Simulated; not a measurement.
1T (CdI2-type) HfSe2, band gap

Reference value: 1.1 eV (measured, temperature not stated, no zero-point or thermal correction; as tabulated in Das et al. (2018), arXiv:1807.05623).

HSE06+SOC and r²SCAN+SOC are at the measured cell (24.98 Å³/atom), PBE+SOC at its own relaxed cell (28.82 Å³/atom).

Task: Put these levels in order of the band gap that they give for 1T (CdI2-type) HfSe2, smallest first: HSE06+SOC, PBE+SOC, r²SCAN+SOC.

Result: PBE+SOC (0.38 eV), r²SCAN+SOC (0.62 eV), HSE06+SOC (0.94 eV)

Differences against the reference: PBE+SOC -0.72 eV, r²SCAN+SOC -0.48 eV, HSE06+SOC -0.16 eV.

Density-functional gaps are differences of (generalised) Kohn–Sham levels of a static lattice; semilocal ones lie below quasiparticle gaps as a rule. Measured gaps hold zero-point and thermal shifts unless a correction is named.  PBE+SOC: for a layered or molecular solid the relaxed cell lies over 5 % above the published volume, where the minimum can be shallow. PBE+SOC: the cell comes from a level without a dispersion term, which matters for the spacing of layers, chains or molecules. Values are at the measured cell (atoms relaxed with PBEsol); PBE+SOC at the level's own relaxed cell. Cutoffs and k meshes differ between the levels. The program's density-functional and Hartree–Fock values are scalar-relativistic unless marked +SOC, with PAW data made under PBE.

Differences are worked out from the printed values.
